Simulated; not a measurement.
# CH3BO: single points with varied inputs

Aim: run CH3BO under a spread of inputs, and see what each costs and gives.

Program: an electronic-structure code, Gaussian basis. Level of theory: the settings change from run to run. These are calculated values, not measurements.

## Step 1: The relaxed structure

The geometry comes from an earlier relaxation with PBE0-D4 in a triple-zeta def2 set; it is a stationary point.

SMILES `[BH3-]C#[O+]`, 6 atoms, charge 0, spin multiplicity 1.

Atoms are counted from 1 here; the program's logs count them from 0.

Bond lengths: B1–C2 1.512 Å, B1–H4 1.209 Å, B1–H5 1.209 Å, B1–H6 1.209 Å, C2–O3 1.127 Å. Angles: C2–B1–H4 104.5°, C2–B1–H5 104.5°, C2–B1–H6 104.5°, H4–B1–H5 113.9°, H4–B1–H6 113.9°, H5–B1–H6 113.9°, B1–C2–O3 180.0°.

## Step 2: revPBE0/cc-pVDZ

This run has multiplicity 3.

Contents of in.yaml:

```yaml
crystal:
  periodic: [false, false, false]
  atoms:
    - {symbol: B, position_ang: [-0.274908, 0.419955, -0.199791]}
    - {symbol: C, position_ang: [0.494304, -0.755579, 0.359303]}
    - {symbol: O, position_ang: [1.067811, -1.631591, 0.776088]}
    - {symbol: H, position_ang: [-1.436734, 0.121231, -0.050073]}
    - {symbol: H, position_ang: [0.069587, 0.485085, -1.356770]}
    - {symbol: H, position_ang: [0.079929, 1.360889, 0.471242]}
basis:
  gaussian: {orbitals: cc-pVDZ}
magnetization: {spin_polarized: true, initial_magnetization: 2}
hamiltonian: {xc: {name: revPBE0}}
output: {forces: true}
```

Started as:

```bash
> dft run in.yaml --threads 4 --pin off --events-out ev --progress --plain --max-ram 10444MiB
```

Output, shortened:

```text
Functional definition: revPBE0
  name "revPBE0"
  cite "Zhang & Yang, Phys. Rev. Lett. 80, 890 (1998) doi:10.1103/PhysRevLett.80.890"
  cite "Adamo & Barone, J. Chem. Phys. 110, 6158 (1999) doi:10.1063/1.478522"
  cite "Perdew, Burke & Ernzerhof, Phys. Rev. Lett. 77, 3865 (1996) doi:10.1103/PhysRevLett.77.3865"
[...]
519 factors; integrals over basis functions are off by at most 8.5e-4 eV
[...]
mean field -3800.83529475 eV, -139.6781207832 hartree, gradient 1.0e-8 eV, S^2 2.008355; 12 other end points of the search recorded, 0 dependent functions left out
[...]
reference -3800.83531817 eV, -139.6781216442 hartree; 12, 10 occupied and 45, 47 virtual orbitals, 519 factors
Total energy: -3800.83531817 eV, -139.6781216442 hartree
Atom 0 at    -0.274908     0.419955    -0.199791 Å, force     5.102785    -0.735384     0.342846 eV/Å
Atom 1 at     0.494304    -0.755579     0.359303 Å, force    -3.640041     6.787325    -3.230041 eV/Å
Atom 2 at     1.067811    -1.631591     0.776088 Å, force     4.626313    -7.318260     3.482329 eV/Å
Atom 3 at    -1.436734     0.121231    -0.050073 Å, force    -3.544222     0.838719    -0.390696 eV/Å
Atom 4 at     0.069587     0.485085    -1.356770 Å, force    -1.281670    -0.271242    -1.123701 eV/Å
Atom 5 at     0.079929     1.360889     0.471242 Å, force    -1.263165     0.698841     0.919263 eV/Å
Dipole moment:    -0.287001     0.199623    -0.094802 e Å
```

Run time: 7 s. Hardware: 4 threads of Arm Neoverse V2, shared host.

Largest force 9.332 eV/Å, dipole 1.74 D, ⟨S²⟩ 2.008.

## Step 3: MP2/x2c-TZVPPall

in.yaml, as its differences from that of step 2:

```diff
@@ -10,5 +10,5 @@
 basis:
-  gaussian: {orbitals: cc-pVDZ}
-magnetization: {spin_polarized: true, initial_magnetization: 2}
-hamiltonian: {xc: {name: revPBE0}}
+  gaussian: {orbitals: x2c-TZVPPall}
+hamiltonian: {xc: {name: HF}}
+correlation: {method: mp2}
 output: {forces: true}
```

Launched as before.

Output, shortened:

```text
Functional definition: HF
  name "HF"
  cite "Fock, Z. Phys. 61, 126 (1930) doi:10.1007/BF01340294"
  parent pbe
[...]
812 factors; integrals over basis functions are off by at most 1.1e-3 eV
[...]
mean field -3789.74482845 eV, -139.2705536641 hartree, gradient 1.8e-6 eV, S^2 0.000000; 0 other end points of the search recorded, 0 dependent functions left out
3 core orbitals not correlated: weight in the atoms' cores, before any rotation towards them, 1.000 or more for the frozen orbitals, at most 0.000 for the correlated occupied ones
reference -3789.74482845 eV, -139.2705536641 hartree; 8, 8 occupied and 124, 124 virtual orbitals, 812 factors
second order -13.55687676 eV of doubles, -0.00000000 eV of singles
[...]
Total energy: -3803.30170520 eV, -139.7687596958 hartree
Relativity: scalar
Atom 0 at    -0.274908     0.419955    -0.199791 Å, force    -0.389107     0.595025    -0.282851 eV/Å
Atom 1 at     0.494304    -0.755579     0.359303 Å, force    -0.279735     0.427021    -0.203262 eV/Å
Atom 2 at     1.067811    -1.631591     0.776088 Å, force     0.584890    -0.893770     0.425113 eV/Å
Atom 3 at    -1.436734     0.121231    -0.050073 Å, force     0.160280     0.027115    -0.013872 eV/Å
Atom 4 at     0.069587     0.485085    -1.356770 Å, force    -0.037390    -0.020351     0.157424 eV/Å
Atom 5 at     0.079929     1.360889     0.471242 Å, force    -0.038937    -0.135040    -0.082553 eV/Å
Dipole moment:     0.213834    -0.326830     0.155429 e Å
```

Wall time 1.1 s (4 threads of Arm Neoverse V2, shared host); peak memory 0.26 GiB.

Largest force 1.150 eV/Å, dipole 2.02 D.

## Step 4: MP2/cc-pVTZ-DK

This run has multiplicity 3, atoms shaken by 0.03 Å, high accuracy.

Contents of in.yaml:

```yaml
crystal:
  periodic: [false, false, false]
  atoms:
    - {symbol: B, position_ang: [-0.261924, 0.426954, -0.205811]}
    - {symbol: C, position_ang: [0.509780, -0.751074, 0.405967]}
    - {symbol: O, position_ang: [1.069480, -1.612850, 0.785954]}
    - {symbol: H, position_ang: [-1.406039, 0.144475, -0.102022]}
    - {symbol: H, position_ang: [0.073744, 0.543065, -1.358529]}
    - {symbol: H, position_ang: [0.074648, 1.332443, 0.498387]}
basis:
  gaussian: {orbitals: cc-pVTZ-DK}
magnetization: {spin_polarized: true, initial_magnetization: 2}
hamiltonian: {xc: {name: HF}}
correlation: {method: mp2}
accuracy: high
output: {forces: true}
```

Same command.

Output, shortened:

```text
Functional definition: HF
  name "HF"
  cite "Fock, Z. Phys. 61, 126 (1930) doi:10.1007/BF01340294"
  parent pbe
[...]
2232 factors; integrals over basis functions are off by at most 3.0e-9 eV
[...]
mean field -3783.36979942 eV, -139.0362756685 hartree, gradient 5.2e-8 eV, S^2 2.022837; 11 other end points of the search recorded, 0 dependent functions left out
3 core orbitals not correlated: weight in the atoms' cores, before any rotation towards them, 1.000 or more for the frozen orbitals, at most 0.000 for the correlated occupied ones
reference -3783.36979942 eV, -139.0362756685 hartree; 9, 7 occupied and 120, 122 virtual orbitals, 2232 factors
second order -12.68808491 eV of doubles, -0.00000000 eV of singles
[...]
Total energy: -3796.05788433 eV, -139.5025541886 hartree
Relativity: scalar
Atom 0 at    -0.261924     0.426954    -0.205811 Å, force     0.963977    -2.005627     6.625483 eV/Å
Atom 1 at     0.509780    -0.751074     0.405967 Å, force    -6.785545     9.520936    -3.500565 eV/Å
Atom 2 at     1.069480    -1.612850     0.785954 Å, force     6.699033    -9.824612     3.995465 eV/Å
Atom 3 at    -1.406039     0.144475    -0.102022 Å, force    -1.117779    -0.059572    -1.994205 eV/Å
Atom 4 at     0.073744     0.543065    -1.358529 Å, force    -0.340458     1.462467    -3.967515 eV/Å
Atom 5 at     0.074648     1.332443     0.498387 Å, force     0.580772     0.906409    -1.158664 eV/Å
Dipole moment:    -0.140694     0.288992    -0.380955 e Å
```

Wall time 9.5 s (4 threads of Arm Neoverse V2, shared host); peak memory 0.81 GiB.

Largest force 12.544 eV/Å, dipole 2.39 D, ⟨S²⟩ 2.023.

## Step 5: RPBE/x2c-TZVPPall

This run has charge +1, multiplicity 2, D4 dispersion.

Contents of in.yaml:

```yaml
crystal:
  periodic: [false, false, false]
  atoms:
    - {symbol: B, position_ang: [-0.274908, 0.419955, -0.199791]}
    - {symbol: C, position_ang: [0.494304, -0.755579, 0.359303]}
    - {symbol: O, position_ang: [1.067811, -1.631591, 0.776088]}
    - {symbol: H, position_ang: [-1.436734, 0.121231, -0.050073]}
    - {symbol: H, position_ang: [0.069587, 0.485085, -1.356770]}
    - {symbol: H, position_ang: [0.079929, 1.360889, 0.471242]}
basis:
  gaussian: {orbitals: x2c-TZVPPall}
total_charge: 1
magnetization: {spin_polarized: true, initial_magnetization: 1}
hamiltonian: {xc: {name: RPBE}, dispersion: d4}
output: {forces: true}
```

Same command.

Output, shortened:

```text
Functional definition: RPBE
  name "RPBE"
  cite "Hammer, Hansen & Nørskov, Phys. Rev. B 59, 7413 (1999) doi:10.1103/PhysRevB.59.7413"
  cite "Perdew, Burke & Ernzerhof, Phys. Rev. Lett. 77, 3865 (1996) doi:10.1103/PhysRevLett.77.3865"
[...]
678 factors; their error is unknown
[...]
mean field -3800.58853602 eV, -139.6690525673 hartree, gradient 4.1e-6 eV, S^2 0.755655; 6 other end points of the search recorded, 0 dependent functions left out
[...]
reference -3800.58856842 eV, -139.6690537581 hartree; 11, 10 occupied and 124, 125 virtual orbitals, 678 factors
Total energy: -3800.79669831 eV, -139.6767023903 hartree
Relativity: scalar
Atom 0 at    -0.274908     0.419955    -0.199791 Å, force     3.136030     0.387075    -0.203325 eV/Å
Atom 1 at     0.494304    -0.755579     0.359303 Å, force     0.806374    -0.381027     0.177847 eV/Å
Atom 2 at     1.067811    -1.631591     0.776088 Å, force     0.364451    -0.641902     0.305599 eV/Å
Atom 3 at    -1.436734     0.121231    -0.050073 Å, force    -2.279796     0.728912    -0.336241 eV/Å
Atom 4 at     0.069587     0.485085    -1.356770 Å, force    -1.020141    -0.619631    -1.167724 eV/Å
Atom 5 at     0.079929     1.360889     0.471242 Å, force    -1.006919     0.526571     1.223843 eV/Å
Dipole moment:    -0.395001     0.449885    -0.213425 e Å
```

It took 3.5 s on 4 threads of Arm Neoverse V2, shared host.

Largest force 3.166 eV/Å, ⟨S²⟩ 0.756.

## Step 6: B2GP-PLYP/STO-3G

Set apart from the defaults: multiplicity 3, density fitting with def2-universal-jkfit.

in.yaml, as its differences from that of step 5:

```diff
@@ -10,6 +10,4 @@
 basis:
-  gaussian: {orbitals: x2c-TZVPPall}
-total_charge: 1
-magnetization: {spin_polarized: true, initial_magnetization: 1}
-hamiltonian: {xc: {name: RPBE}, dispersion: d4}
-output: {forces: true}
+  gaussian: {orbitals: STO-3G, fitting: {mean_field: def2-universal-jkfit}}
+magnetization: {spin_polarized: true, initial_magnetization: 2}
+hamiltonian: {xc: {name: B2GP-PLYP}}
```

Launched as before.

Output, shortened:

```text
Functional definition: B2GP-PLYP
  name "B2GP-PLYP"
  cite "Karton, Tarnopolsky, Lamère, Schatz & Martin, J. Phys. Chem. A 112, 12868 (2008) doi:10.1021/jp801805p"
  cite "Becke, Phys. Rev. A 38, 3098 (1988) doi:10.1103/PhysRevA.38.3098"
  cite "Lee, Yang & Parr, Phys. Rev. B 37, 785 (1988) doi:10.1103/PhysRevB.37.785"
[...]
281 factors; integrals over basis functions are off by at most 5.1e-3 eV
[...]
mean field -3742.34269399 eV, -137.5285573532 hartree, gradient 9.9e-10 eV, S^2 2.012917; 6 other end points of the search recorded, 0 dependent functions left out
3 core orbitals not correlated: weight in the atoms' cores, before any rotation towards them, 1.000 or more for the frozen orbitals, at most 0.000 for the correlated occupied ones
reference -3742.34275177 eV, -137.5285594767 hartree; 9, 7 occupied and 6, 8 virtual orbitals, 281 factors
second order -4.35351255 eV of doubles, -0.00000000 eV of singles
Total energy: -3743.91001629 eV, -137.5861553853 hartree
```

It took 1.5 s on 4 threads of Arm Neoverse V2, shared host.

⟨S²⟩ 2.013.

## Step 7: CAM-B3LYP/def2-SVP

This run has charge +1, multiplicity 2, D4 dispersion.

in.yaml, as its differences from that of step 6:

```diff
@@ -10,4 +10,6 @@
 basis:
-  gaussian: {orbitals: STO-3G, fitting: {mean_field: def2-universal-jkfit}}
-magnetization: {spin_polarized: true, initial_magnetization: 2}
-hamiltonian: {xc: {name: B2GP-PLYP}}
+  gaussian: {orbitals: def2-SVP}
+total_charge: 1
+magnetization: {spin_polarized: true, initial_magnetization: 1}
+hamiltonian: {xc: {name: CAM-B3LYP}, dispersion: d4}
+output: {forces: true}
```

Launched as before.

Output, shortened:

```text
Functional definition: CAM-B3LYP
  name "CAM-B3LYP"
  cite "Yanai, Tew & Handy, Chem. Phys. Lett. 393, 51 (2004) doi:10.1016/j.cplett.2004.06.011"
  cite "Iikura, Tsuneda, Yanai & Hirao, J. Chem. Phys. 115, 3540 (2001) doi:10.1063/1.1383587"
  cite "Becke, Phys. Rev. A 38, 3098 (1988) doi:10.1103/PhysRevA.38.3098"
  cite "Lee, Yang & Parr, Phys. Rev. B 37, 785 (1988) doi:10.1103/PhysRevB.37.785"
  cite "Vosko, Wilk & Nusair, Can. J. Phys. 58, 1200 (1980) doi:10.1139/p80-159"
[...]
  # Exact exchange under (alpha + beta erf(omega r))/r, Becke's under what is left of 1/r.
[...]
574 factors; integrals over basis functions are off by at most 8.5e-4 eV
166 factors; integrals over basis functions are off by at most 1.4e-5 eV
[...]
mean field -3791.62634979 eV, -139.3396982980 hartree, gradient 6.3e-8 eV, S^2 0.760201; 4 other end points of the search recorded, 0 dependent functions left out
[...]
reference -3791.62643720 eV, -139.3397015104 hartree; 11, 10 occupied and 46, 47 virtual orbitals, 574 factors
Total energy: -3791.66591701 eV, -139.3411523666 hartree
Atom 0 at    -0.274908     0.419955    -0.199791 Å, force     3.826215     0.807257    -0.408881 eV/Å
Atom 1 at     0.494304    -0.755579     0.359303 Å, force     2.037622    -2.576394     1.223401 eV/Å
Atom 2 at     1.067811    -1.631591     0.776088 Å, force    -0.787694     1.207287    -0.574537 eV/Å
Atom 3 at    -1.436734     0.121231    -0.050073 Å, force    -2.740907     0.642504    -0.292068 eV/Å
Atom 4 at     0.069587     0.485085    -1.356770 Å, force    -1.173539    -0.560830    -1.059826 eV/Å
Atom 5 at     0.079929     1.360889     0.471242 Å, force    -1.161698     0.480176     1.111911 eV/Å
Dipole moment:    -0.441010     0.440021    -0.208434 e Å
```

Wall time 3.7 s (4 threads of Arm Neoverse V2, shared host).

Largest force 3.932 eV/Å, ⟨S²⟩ 0.760.

## Step 8: r2SCAN50/pcseg-2

Set apart from the defaults: a point charge of -1.00 e beside it, D3(BJ) with three-body dispersion, the search for lower states set to light.

in.yaml, as its differences from that of step 7:

```diff
@@ -10,6 +10,4 @@
 basis:
-  gaussian: {orbitals: def2-SVP}
-total_charge: 1
-magnetization: {spin_polarized: true, initial_magnetization: 1}
-hamiltonian: {xc: {name: CAM-B3LYP}, dispersion: d4}
-output: {forces: true}
+  gaussian: {orbitals: pcseg-2, point_charges: [{charge: -1.00, position_ang: [5.494, 0.184, 0.883]}]}
+hamiltonian: {xc: {name: r2SCAN50}, dispersion: d3bjatm}
+scf: {lower_state_search: light}
```

Same command.

Output, shortened:

```text
Functional definition: r2SCAN50
  name "r2SCAN50"
  cite "Bursch, Neugebauer, Ehlert & Grimme, J. Chem. Phys. 156, 134105 (2022) doi:10.1063/5.0086040"
  cite "Furness, Kaplan, Ning, Perdew & Sun, J. Phys. Chem. Lett. 11, 8208 (2020) doi:10.1021/acs.jpclett.0c02405"
  cite "Furness, Kaplan, Ning, Perdew & Sun, J. Phys. Chem. Lett. 11, 9248 (2020) doi:10.1021/acs.jpclett.0c03077"
  parent r2scan
[...]
719 factors; their error is unknown
[...]
mean field -3806.90237521 eV, -139.9010818780 hartree, gradient 1.7e-5 eV, S^2 0.000000; 0 other end points of the search recorded, 0 dependent functions left out
reference -3806.90238305 eV, -139.9010821661 hartree; 11, 11 occupied and 121, 121 virtual orbitals, 719 factors
Total energy: -3806.92532137 eV, -139.9019251337 hartree
```

Run time: 1 s. Hardware: 4 threads of Arm Neoverse V2, shared host.

## Step 9: wB97X/x2c-TZVPPall

Options: a point charge of 1.00 e beside it, the search for lower states set to off.

in.yaml, as its differences from that of step 8:

```diff
@@ -10,4 +10,4 @@
 basis:
-  gaussian: {orbitals: pcseg-2, point_charges: [{charge: -1.00, position_ang: [5.494, 0.184, 0.883]}]}
-hamiltonian: {xc: {name: r2SCAN50}, dispersion: d3bjatm}
-scf: {lower_state_search: light}
+  gaussian: {orbitals: x2c-TZVPPall, point_charges: [{charge: 1.00, position_ang: [5.661, 0.271, -0.474]}]}
+hamiltonian: {xc: {name: wB97X}}
+scf: {lower_state_search: off}
```

Launched as before.

Output, shortened:

```text
Functional definition: wB97X
  name "wB97X"
  cite "Chai & Head-Gordon, J. Chem. Phys. 128, 084106 (2008) doi:10.1063/1.2834918"
  cite "Becke, J. Chem. Phys. 107, 8554 (1997) doi:10.1063/1.475007"
[...]
  # The coefficients of nought are those of the uniform gas.
[...]
      + exact_x_lr(omega)
[...]
      + integral(e_c_pw_opposite_spin*poly(b97_u_opposite, 1, cos1, cos2, cos3, cos4))
[...]
678 factors; their error is unknown
175 factors; integrals over basis functions are off by at most 2.0e-5 eV
[...]
mean field -3811.11296096 eV, -140.0558180502 hartree, gradient 4.3e-6 eV, S^2 0.000000; 0 other end points of the search recorded, 0 dependent functions left out
reference -3811.11293202 eV, -140.0558169866 hartree; 11, 11 occupied and 124, 124 virtual orbitals, 678 factors
Total energy: -3811.11293202 eV, -140.0558169866 hartree
Relativity: scalar
Checks for a lower state left out: stability, starts, cluster_reference, orbital_swaps, neighbouring_geometries, increment
```

Wall time 0.9 s (4 threads of Arm Neoverse V2, shared host).

## Step 10: B3LYP/6-31G

This run has multiplicity 3, restricted open-shell orbitals, coordinates scaled by 1.12, density fitting with def2-universal-jkfit, D3(BJ) with three-body dispersion, high accuracy.

Contents of in.yaml:

```yaml
crystal:
  periodic: [false, false, false]
  atoms:
    - {symbol: B, position_ang: [-0.307897, 0.470349, -0.223766]}
    - {symbol: C, position_ang: [0.553620, -0.846248, 0.402419]}
    - {symbol: O, position_ang: [1.195949, -1.827382, 0.869219]}
    - {symbol: H, position_ang: [-1.609143, 0.135779, -0.056081]}
    - {symbol: H, position_ang: [0.077938, 0.543295, -1.519582]}
    - {symbol: H, position_ang: [0.089520, 1.524196, 0.527791]}
basis:
  gaussian: {orbitals: 6-31G, fitting: {mean_field: def2-universal-jkfit}}
magnetization: {spin_polarized: false, initial_magnetization: 2}
hamiltonian: {xc: {name: B3LYP}, dispersion: d3bjatm}
accuracy: high
```

Same command.

Output, shortened:

```text
Functional definition: B3LYP
  name "B3LYP"
  cite "Stephens, Devlin, Chabalowski & Frisch, J. Phys. Chem. 98, 11623 (1994) doi:10.1021/j100096a001"
  cite "Becke, Phys. Rev. A 38, 3098 (1988) doi:10.1103/PhysRevA.38.3098"
  cite "Lee, Yang & Parr, Phys. Rev. B 37, 785 (1988) doi:10.1103/PhysRevB.37.785"
  cite "Vosko, Wilk & Nusair, Can. J. Phys. 58, 1200 (1980) doi:10.1139/p80-159"
[...]
281 factors; integrals over basis functions are off by at most 8.4e-2 eV
[...]
mean field -3801.26168273 eV, -139.6937902525 hartree, gradient 1.8e-8 eV, S^2 2.000000; 7 other end points of the search recorded, 0 dependent functions left out
reference -3801.26171347 eV, -139.6937913823 hartree; 12, 10 occupied and 21, 23 virtual orbitals, 281 factors
Total energy: -3801.38456557 eV, -139.6983061137 hartree
```

Run time: 2.8 s. Hardware: 4 threads of Arm Neoverse V2, shared host.

## Step 11: All runs side by side

```csv
level,charge,multiplicity,geometry,functions,energy (eV),time
revPBE0/cc-pVDZ,0,3,relaxed,57,-3800.835,7 s
MP2/x2c-TZVPPall,0,1,relaxed,135,-3803.302,1.1 s
MP2/cc-pVTZ-DK,0,3,shaken,132,-3796.058,9.5 s
RPBE/x2c-TZVPPall,1,2,relaxed,135,-3800.797,3.5 s
B2GP-PLYP/STO-3G,0,3,relaxed,18,-3743.910,1.5 s
CAM-B3LYP/def2-SVP,1,2,relaxed,57,-3791.666,3.7 s
r2SCAN50/pcseg-2,0,1,"relaxed, point charge",132,-3806.925,1 s
wB97X/x2c-TZVPPall,0,1,"relaxed, point charge",135,-3811.113,0.9 s
B3LYP/6-31G,0,3,scaled,33,-3801.385,2.8 s
```

## Step 12: What came out

| quantity | value |
| --- | --- |
| runs | 9 |
| quickest | wB97X/x2c-TZVPPall, 0.9 s |
| slowest | MP2/cc-pVTZ-DK, 9.5 s |

**Reading.** The runs differ in state or geometry as well as level, so their energies can't be set against each other. MP2/cc-pVTZ-DK took 11 times as long as wB97X/x2c-TZVPPall. The jobs differ in tasks and options as well as level. At the PBE0-D4/def2-TZVP geometry and in the same state, runs without warnings or point charges leave forces up to 1.15 eV/Å (MP2/x2c-TZVPPall).
